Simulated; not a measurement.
**B2H (doublet): inputs that go wrong at distance B1–B2 = 1.194 Å**

3 inputs are run for B2H (doublet) as typed; the log has to tell whether the result can be used and what must change.

Method: the settings change from run to run; program: unnamed code, Gaussian basis.

13 further runs of the same task are left out: 10 that didn't finish, 3 set aside as unsound or not needed.

### 1 What is computed

The geometry derives from a PBE0/def2-TZVP stationary point (not a proven minimum). One bond is set to the value named and the two fragments are kept rigid.

3 atoms, charge 0, spin multiplicity 2.

Atoms are counted from 1 here; the program's logs count them from 0.

Bond lengths: B1–B2 1.194 Å, B1–H3 1.177 Å. Angles: B2–B1–H3 180.0°.

Coordinates:

```xyz
3
B2H
B     0.0000    0.0000    0.0055
B     0.0000    0.0000   -1.1885
H     0.0000    0.0000    1.1830
```

### 2 Input 1

File in.yaml:

```yaml
crystal:
  periodic: [false, false, false]
  atoms:
    - {symbol: B, position_ang: [0.000000, 0.000000, 0.005519]}
    - {symbol: B, position_ang: [0.000000, 0.000000, -1.188481]}
    - {symbol: H, position_ang: [0.000000, 0.000000, 1.182963]}
basis:
  gaussian: {orbitals: 6-31G}
magnetization: {spin_polarized: false, initial_magnetization: 1}
correlation: {active_space: {window: {electrons: 3, orbitals: 3}, places: [1, 2]}}
accuracy: high
```

Run with:

```sh
> dft run in.yaml --threads 1 --pin off --events-out ev --progress --plain --max-ram 2393MiB
```

The log of the run:

```text
Error: invalid value for `correlation.active_space`: name one of window, places and ras
```

Wall time 0.03 s (1 thread of Arm Neoverse V1, shared host).

Diagnosis: The run was refused. The active space is defined twice. Cure: keep one definition.

### 3 Input 2

File in.yaml:

```yaml
crystal:
  periodic: [false, false, false]
  atoms:
    - {symbol: B, position_ang: [0.000000, 0.000000, 0.010429]}
    - {symbol: B, position_ang: [0.000000, 0.000000, -2.245873]}
    - {symbol: H, position_ang: [0.000000, 0.000000, 2.235445]}
basis:
  gaussian: {orbitals: def2-mTZVP}
magnetization: {spin_polarized: false, initial_magnetization: 1}
hamiltonian: {xc: hf}
output: {orbitals: {seedname: orbitals}}
```

The command is unchanged.

The log of the run, shortened:

```text
Functional definition: HF
  name "HF"
  cite "Fock, Z. Phys. 61, 126 (1930) doi:10.1007/BF01340294"
  parent pbe
[...]
383 factors; integrals over basis functions are off by at most 6.0e-4 eV
[...]
mean field -1348.45205358 eV, -49.5546989554 hartree, gradient 8.6e-6 eV, S^2 0.750000; 3 other end points of the search recorded, 0 dependent functions left out
reference -1348.45205358 eV, -49.5546989554 hartree; 6, 5 occupied and 35, 36 virtual orbitals, 383 factors
Total energy: -1348.45205358 eV, -49.5546989554 hartree
```

Run time: 0.39 s. Hardware: 1 thread of Arm Neoverse V1, shared host.

What is wrong: The run converged, which proves nothing about the input. The coordinates are scaled by the bohr-ångström factor. The shortest distance is 2.23 Å, against 1.18 Å in the geometry of step 1. Its energy belongs to another geometry. Fix: restore the coordinates in ångström.

### 4 Input 3

File in.yaml:

```yaml
crystal:
  periodic: [false, false, false]
  atoms:
    - {symbol: B, position_ang: [0.000000, 0.000000, 0.005519]}
    - {symbol: B, position_ang: [0.000000, 0.000000, -1.188481]}
    - {symbol: H, position_ang: [0.000000, 0.000000, 1.182963]}
basis:
  gaussian: {orbitals: "6-31G*"}
magnetization: {spin_polarized: false, initial_magnetization: 1}
correlation: {method: sc_nevpt2, electrons: outside_noble_gas, active_space: {window: {electrons: 3, orbitals: 3}, states: [{multiplicity: 2, weights: [1, 1]}], root: 2}}
scf: {lower_state_search: off}
```

Same command.

The log of the run:

```text
Error: the active space averages no state 2, counted from zero
```

It took 0.03 s on 1 thread of Arm Neoverse V1, shared host.

Diagnosis: The run was refused. The root asked for lies beyond the states averaged. Cure: average more states or name a lower root.

### 5 How the runs ended

```
input               level      ended                                                   cause    time
    1   CASSCF(3,3)/6-31G    refused                       the active space is defined twice  0.03 s
    2       HF/def2-mTZVP  converged  the coordinates are scaled by the bohr-ångström factor  0.39 s
    3  NEVPT2(3,3)/6-31G*    refused      the root asked for lies beyond the states averaged  0.03 s
```

2 refused, 1 converged. The input that converges on a wrong geometry or spin is the dangerous one: no error points at it, so geometry and ⟨S²⟩ have to be checked.
